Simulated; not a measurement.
# C₄H₃FS: a spread of methods and bases, part 2 of 2

Gaussian basis; the settings change from run to run. Earlier steps stand in the parts before.

## Step 7: B97/6-31G

Set apart from the defaults: unrestricted orbitals, atoms shaken by 0.03 Å, density fitting with cc-pVTZ-jkfit, finite nuclei, relativity set to scalar, high accuracy.

in.yaml reads:

```yaml
crystal:
  periodic: [false, false, false]
  atoms:
    - {symbol: F, position_ang: [0.993349, 0.439211, 1.971968]}
    - {symbol: C, position_ang: [0.328703, 0.324400, 0.858378]}
    - {symbol: C, position_ang: [0.676044, -0.735300, -0.069446]}
    - {symbol: C, position_ang: [-0.172829, -0.788326, -1.112756]}
    - {symbol: S, position_ang: [-1.258877, 0.534313, -1.096873]}
    - {symbol: C, position_ang: [-0.661441, 1.098154, 0.425939]}
    - {symbol: H, position_ang: [1.481830, -1.460949, 0.149523]}
    - {symbol: H, position_ang: [-0.099020, -1.403635, -1.949458]}
    - {symbol: H, position_ang: [-1.140970, 1.904834, 0.910599]}
basis:
  gaussian: {orbitals: 6-31G, fitting: {mean_field: cc-pVTZ-jkfit}, nuclear_model: gaussian}
magnetization: {spin_polarized: true, initial_magnetization: 0}
hamiltonian: {xc: {name: B97}, pseudopotentials: {relativity: scalar}}
accuracy: high
output: {forces: true}
```

The run is started by

```
dft run in.yaml --threads 2 --pin off --events-out ev --progress --plain --max-ram 31744MiB --backend cpu
```

The log of the run (excerpt; [...] marks lines left out):

```text
Functional definition: B97
  name "B97"
  cite "Becke, J. Chem. Phys. 107, 8554 (1997) doi:10.1063/1.475007"
[...]
      + integral(e_c_pw_opposite_spin*poly(b97_u_opposite, cos0, cos1, cos2))
606 factors; integrals over basis functions are off by at most 3.8e-3 eV
[...]
mean field -17771.03881215 eV, -653.0736307038 hartree, gradient 2.0e-8 eV, S^2 0.000000; 0 other end points of the search recorded, 0 dependent functions left out
[...]
reference -17771.03881360 eV, -653.0736307569 hartree; 26, 26 occupied and 38, 38 virtual orbitals, 606 factors
Total energy: -17771.03881360 eV, -653.0736307569 hartree
Relativity: scalar
Atom 0 at     0.993349     0.439211     1.971968 Å, force     1.770409     0.657111     3.379787 eV/Å
Atom 1 at     0.328703     0.324400     0.858378 Å, force     0.247568    -2.059709    -2.944284 eV/Å
Atom 2 at     0.676044    -0.735300    -0.069446 Å, force     1.056003    -0.884670     1.679759 eV/Å
Atom 3 at    -0.172829    -0.788326    -1.112756 Å, force     1.269727    -0.334806     0.043847 eV/Å
Atom 4 at    -1.258877     0.534313    -1.096873 Å, force    -2.588100     1.233553    -1.676351 eV/Å
Atom 5 at    -0.661441     1.098154     0.425939 Å, force    -0.829292     1.177354     0.588087 eV/Å
Atom 6 at     1.481830    -1.460949     0.149523 Å, force    -0.536301     0.515354    -0.244934 eV/Å
Atom 7 at    -0.099020    -1.403635    -1.949458 Å, force    -0.092015    -1.039067    -1.235534 eV/Å
Atom 8 at    -1.140970     1.904834     0.910599 Å, force    -0.297999     0.734880     0.409623 eV/Å
Dipole moment:    -0.023901    -0.102343    -0.178218 e Å
```

Wall time 13 s (2 threads of AMD EPYC 7R13, shared host); peak memory 0.7 GiB.

Largest force 3.872 eV/Å, dipole 0.99 D, ⟨S²⟩ 0.000.

## Step 8: revPBE0/cc-pVTZ-DK

This run has atoms shaken by 0.03 Å, a grid of angular degree 47, a point charge of 0.50 e beside it, D3(BJ) dispersion, relativity set to scalar, high accuracy.

in.yaml reads:

```yaml
crystal:
  periodic: [false, false, false]
  atoms:
    - {symbol: F, position_ang: [0.960030, 0.457177, 2.008092]}
    - {symbol: C, position_ang: [0.312658, 0.263775, 0.831913]}
    - {symbol: C, position_ang: [0.588841, -0.742682, -0.026010]}
    - {symbol: C, position_ang: [-0.126244, -0.732707, -1.107339]}
    - {symbol: S, position_ang: [-1.254063, 0.492285, -1.115110]}
    - {symbol: C, position_ang: [-0.648985, 1.094748, 0.458902]}
    - {symbol: H, position_ang: [1.447603, -1.466900, 0.133812]}
    - {symbol: H, position_ang: [-0.127363, -1.399658, -1.910410]}
    - {symbol: H, position_ang: [-1.126063, 1.947331, 0.935847]}
basis:
  gaussian: {orbitals: cc-pVTZ-DK, final_grid: {core_spheres: 20, valence_spheres: 16, degree: 47}, point_charges: [{charge: 0.50, position_ang: [5.486, 0.361, 0.811]}]}
hamiltonian: {xc: {name: revPBE0}, dispersion: d3bj, pseudopotentials: {relativity: scalar}}
accuracy: high
output: {forces: true}
```

The command is unchanged.

The log of the run (excerpt; [...] marks lines left out):

```text
Functional definition: revPBE0
  name "revPBE0"
  cite "Zhang & Yang, Phys. Rev. Lett. 80, 890 (1998) doi:10.1103/PhysRevLett.80.890"
  cite "Adamo & Barone, J. Chem. Phys. 110, 6158 (1999) doi:10.1063/1.478522"
  cite "Perdew, Burke & Ernzerhof, Phys. Rev. Lett. 77, 3865 (1996) doi:10.1103/PhysRevLett.77.3865"
[...]
3971 factors; integrals over basis functions are off by at most 8.9e-9 eV
[...]
mean field -17779.67268613 eV, -653.3909197203 hartree, gradient 5.4e-8 eV, S^2 0.000000; 0 other end points of the search recorded, 0 dependent functions left out
[...]
reference -17779.67268901 eV, -653.3909198260 hartree; 26, 26 occupied and 200, 200 virtual orbitals, 3971 factors
Total energy: -17780.19509369 eV, -653.4101178442 hartree
Relativity: scalar
Atom 0 at     0.960030     0.457177     2.008092 Å, force     0.112502    -0.382735    -0.381340 eV/Å
Atom 1 at     0.312658     0.263775     0.831913 Å, force     0.546643     1.874354     3.129199 eV/Å
Atom 2 at     0.588841    -0.742682    -0.026010 Å, force     5.021534    -3.704920     1.526366 eV/Å
Atom 3 at    -0.126244    -0.732707    -1.107339 Å, force    -1.700339    -0.232923    -2.283955 eV/Å
Atom 4 at    -1.254063     0.492285    -1.115110 Å, force    -0.765673     1.972742     1.115837 eV/Å
Atom 5 at    -0.648985     1.094748     0.458902 Å, force    -2.457723     0.870932    -1.954023 eV/Å
Atom 6 at     1.447603    -1.466900     0.133812 Å, force    -1.276125     0.872589    -0.058673 eV/Å
Atom 7 at    -0.127363    -1.399658    -1.910410 Å, force     0.213831    -0.954182    -1.030596 eV/Å
Atom 8 at    -1.126063     1.947331     0.935847 Å, force     0.325761    -0.327445    -0.075317 eV/Å
Dipole moment:    -0.178117    -0.091438    -0.273171 e Å
```

It took 24 s on 2 threads of AMD EPYC 7R13, shared host; peak memory 1.5 GiB.

Largest force 6.424 eV/Å, dipole 1.63 D.

## Step 9: B97/def2-mTZVP

Set apart from the defaults: atoms shaken by 0.03 Å, high accuracy, the search for lower states set to full.

in.yaml reads:

```yaml
crystal:
  periodic: [false, false, false]
  atoms:
    - {symbol: F, position_ang: [1.033014, 0.521539, 1.965833]}
    - {symbol: C, position_ang: [0.356059, 0.266261, 0.816010]}
    - {symbol: C, position_ang: [0.690326, -0.758921, -0.062166]}
    - {symbol: C, position_ang: [-0.184327, -0.765951, -1.130184]}
    - {symbol: S, position_ang: [-1.328755, 0.516774, -1.082182]}
    - {symbol: C, position_ang: [-0.755936, 1.166952, 0.406125]}
    - {symbol: H, position_ang: [1.452357, -1.493764, 0.141833]}
    - {symbol: H, position_ang: [-0.120646, -1.395469, -1.982234]}
    - {symbol: H, position_ang: [-1.173106, 1.954795, 0.915757]}
basis:
  gaussian: {orbitals: def2-mTZVP}
hamiltonian: {xc: {name: B97}}
accuracy: high
scf: {lower_state_search: full}
output: {forces: true}
```

The command is unchanged.

The log of the run (excerpt; [...] marks lines left out):

```text
Functional definition: B97
  name "B97"
  cite "Becke, J. Chem. Phys. 107, 8554 (1997) doi:10.1063/1.475007"
[...]
      + integral(e_c_pw_opposite_spin*poly(b97_u_opposite, cos0, cos1, cos2))
2620 factors; integrals over basis functions are off by at most 7.2e-9 eV
[...]
mean field -17746.61134526 eV, -652.1759378529 hartree, gradient 3.9e-8 eV, S^2 0.000000; 0 other end points of the search recorded, 0 dependent functions left out
[...]
reference -17746.61134730 eV, -652.1759379281 hartree; 26, 26 occupied and 100, 100 virtual orbitals, 2620 factors
Total energy: -17746.61134730 eV, -652.1759379281 hartree
Atom 0 at     1.033014     0.521539     1.965833 Å, force    -0.180646    -0.310326    -0.437006 eV/Å
Atom 1 at     0.356059     0.266261     0.816010 Å, force    -2.363490     3.512608     0.435592 eV/Å
Atom 2 at     0.690326    -0.758921    -0.062166 Å, force    -0.741487    -0.062140    -0.185951 eV/Å
Atom 3 at    -0.184327    -0.765951    -1.130184 Å, force     0.525841     0.267968     0.453719 eV/Å
Atom 4 at    -1.328755     0.516774    -1.082182 Å, force    -0.401125     0.239953    -0.280124 eV/Å
Atom 5 at    -0.755936     1.166952     0.406125 Å, force     4.018939    -4.795606    -0.327699 eV/Å
Atom 6 at     1.452357    -1.493764     0.141833 Å, force     0.163346    -0.034605    -0.118768 eV/Å
Atom 7 at    -0.120646    -1.395469    -1.982234 Å, force    -0.162229    -0.460955    -0.576648 eV/Å
Atom 8 at    -1.173106     1.954795     0.915757 Å, force    -0.859150     1.643104     1.036884 eV/Å
Dipole moment:    -0.086041    -0.127812    -0.254520 e Å
```

Wall time 21 s (2 threads of AMD EPYC 7R13, shared host); peak memory 0.79 GiB.

Largest force 6.266 eV/Å, dipole 1.43 D.

## Step 10: HF/ANO-RCC-VTZP

Set apart from the defaults: density fitting with cc-pVTZ-jkfit, high accuracy.

in.yaml reads:

```yaml
crystal:
  periodic: [false, false, false]
  atoms:
    - {symbol: F, position_ang: [0.990819, 0.484913, 1.974272]}
    - {symbol: C, position_ang: [0.335929, 0.295018, 0.829570]}
    - {symbol: C, position_ang: [0.665363, -0.756746, -0.053454]}
    - {symbol: C, position_ang: [-0.143932, -0.740779, -1.149167]}
    - {symbol: S, position_ang: [-1.274134, 0.533534, -1.088265]}
    - {symbol: C, position_ang: [-0.691352, 1.084622, 0.416633]}
    - {symbol: H, position_ang: [1.455564, -1.471533, 0.127577]}
    - {symbol: H, position_ang: [-0.133638, -1.414619, -1.991682]}
    - {symbol: H, position_ang: [-1.116219, 1.939288, 0.917316]}
basis:
  gaussian: {orbitals: ANO-RCC-VTZP, fitting: {mean_field: cc-pVTZ-jkfit}}
hamiltonian: {xc: {name: HF}}
accuracy: high
```

Launched as before.

The log of the run:

```text
Functional definition: HF
  name "HF"
  cite "Fock, Z. Phys. 61, 126 (1930) doi:10.1007/BF01340294"
  parent pbe
  exchange = exact_x
  correlation = 0
606 factors; integrals over basis functions are off by at most 4.0e-1 eV
mean field evaluation 1: about -17725.4302 eV, gradient 3.4e1 eV
mean field evaluation 2: about -17727.9527 eV, gradient 1.5e1 eV
mean field evaluation 4: about -17728.5407 eV, gradient 1.3e0 eV
mean field evaluation 8: about -17728.5491 eV, gradient 3.0e-8 eV
mean field -17728.54906283 eV, -651.5121612169 hartree, gradient 3.0e-8 eV, S^2 0.000000; 0 other end points of the search recorded, 0 dependent functions left out
reference -17728.54906283 eV, -651.5121612169 hartree; 26, 26 occupied and 200, 200 virtual orbitals, 606 factors
Total energy: -17728.54906283 eV, -651.5121612169 hartree
Relativity: scalar
```

Run time: 2.6 s. Hardware: 2 threads of AMD EPYC 7R13, shared host.

## Step 11: The runs in one table

```csv
level,charge,multiplicity,geometry,functions,energy (eV),time
wB97/6-31G*,0,1,relaxed,100,-17746.232,2.9 s
RPA/pcseg-2,0,1,relaxed,226,-17756.510,6.5 s
revPBE/def2-SVPD,0,1,"relaxed, point charge",154,-17736.504,3.6 s
SVWN5/STO-3G,0,1,relaxed,37,-17444.048,0.81 s
B2PLYP/aug-pcseg-2,0,1,scaled,349,-17742.263,18 s
B97/6-31G,0,1,shaken,64,-17771.039,13 s
revPBE0/cc-pVTZ-DK,0,1,"shaken, point charge",226,-17780.195,24 s
B97/def2-mTZVP,0,1,shaken,126,-17746.611,21 s
HF/ANO-RCC-VTZP,0,1,relaxed,226,-17728.549,2.6 s
```

## Step 12: Results

What follows sums up all 2 parts.

```
                                         quantity                     value
                                             runs                         9
                                         quickest      SVWN5/STO-3G, 0.81 s
                                          slowest  revPBE0/cc-pVTZ-DK, 24 s
spread of total energies, same state and geometry                  312.5 eV
```

In words: Run time spans a factor of 29, from SVWN5/STO-3G to revPBE0/cc-pVTZ-DK. The jobs differ in tasks and options as well as level. The totals spread over 312 eV; they can't be compared across methods or bases. Some of these runs are scalar-relativistic and others not, which shifts the totals of all-electron atoms past neon by eV; core potentials, where a basis has them, take the core out of the total altogether. At the PBE0-D4/def2-TZVP geometry and in the same state, runs without warnings or point charges leave forces up to 2.05 eV/Å (SVWN5/STO-3G), against 6.3 eV/Å where the atoms were moved.
